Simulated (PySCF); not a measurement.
# 1-Hexyne: geometry, electronic excitations

Aim: predict the electronic excitations of 1-Hexyne (`C#CCCCC`).

The runs use PySCF 2.14.0, with density-fitted response routines of our own; the level of theory stands in each step. All values are computed, except where a source is named. Atoms are numbered from 0 throughout.

### 1 The starting structure

16 atoms, charge 0, multiplicity 1; geometry from: MMFF94s.

Bonds of the start (Å): C0–C1 1.20, C1–C2 1.47, C2–C3 1.53, C3–C4 1.53, C4–C5 1.52, C0–H6 1.07, C2–H7 1.10, C2–H8 1.10, C3–H9 1.10, C3–H10 1.10, C4–H11 1.10, C4–H12 1.10, C5–H13 1.09, C5–H14 1.09, C5–H15 1.09.

### 2 Geometry optimisation at PBE0-D3(BJ)/def2-SVP

The job: settings as JSON, then the geometry in Å.

```
{"job": {"xc": "PBE0", "basis": "def2-SVP", "d3": "d3bj", "grid": 1, "kind": "geom"}, "charge": 0, "multiplicity": 1}
C      3.464168     1.062896    -0.084139
C      2.507995     0.341654     0.002771
C      1.339714    -0.544844     0.109559
C      0.036172     0.249095     0.026021
C     -1.182036    -0.667669     0.136513
C     -2.480662     0.118669     0.053806
H      4.312589     1.703141    -0.161287
H      1.381888    -1.091609     1.058803
H      1.372867    -1.290759    -0.693128
H     -0.002691     0.800099    -0.922552
H      0.006322     0.998993     0.827063
H     -1.161367    -1.412983    -0.667092
H     -1.152338    -1.213613     1.086652
H     -2.547604     0.851899     0.863885
H     -2.556683     0.651438    -0.899458
H     -3.338334    -0.556406     0.134966
```

**Question.** This job is followed by: TDDFT PBE0/aug-cc-pVDZ, vertical, gas phase, core orbitals frozen in the response; TDDFT PBE0/6-31+G*, vertical, gas phase, core orbitals frozen in the response. What will the session give for the following? point group; rotational constants (main isotopes); lowest singlet (PBE0/aug-cc-pVDZ); brightest single state of those computed; lowest triplet; range of the lowest singlet.

As calculated:

| quantity | value |
| --- | --- |
| point group | Cs |
| rotational constants (main isotopes) | 14.96, 1.32, 1.25 GHz |
| lowest singlet (PBE0/aug-cc-pVDZ) | 6.44 eV (193 nm), f = 0.001 |
| brightest single state of those computed | state 8, 7.20 eV, f = 0.023 |
| lowest triplet | 5.26 eV |
| range of the lowest singlet | 6.44 to 6.54 eV |

Relaxing lowered the energy by 0.036 eV in 3 steps; the close pair that moved most is C1–C2, from 1.470 to 1.457 Å. No frequency check was run at this level, so the end point may be a saddle. The lowest singlet, at 6.44 eV, is HOMO→LUMO 0.34, HOMO→LUMO+6 0.22 and is weak; of the 10 states computed, the strongest absorption comes from states 6 to 7 together at 7.12 eV. The lowest triplet lies 1.18 eV below the lowest singlet (triplets in Tamm-Dancoff, singlets in full TDDFT). The dipole moment, 1.00 D, compares with 0.83 D measured (one conformer here). The polarisability is 2 % above the measured 10.90 Å³. The lowest singlet runs from 6.44 eV (PBE0/aug-cc-pVDZ) to 6.54 eV (PBE0/6-31+G*), while the orbital gap spans 7.53 to 8.14 eV. The lowest state need not be the same one in every run.

**Sources of the measured values.**

NIST CCCBDB Release 22 (SRD 101), experimental dipoles reports, for the gas: dipole moment 0.83 D.

NIST CCCBDB Release 22 (SRD 101), experimental polarizabilities reports, for the gas: polarisability 10.9 Å³.

Wall times with 16 atoms in the input: TDDFT PBE0/6-31+G*, 11 s; PBE0-D3(BJ)/def2-SVP geometry optimisation, 17 s; TDDFT PBE0/aug-cc-pVDZ, 23 s. They ran on one thread (processor not recorded). The times give a sense of scale, and aren't a controlled comparison.
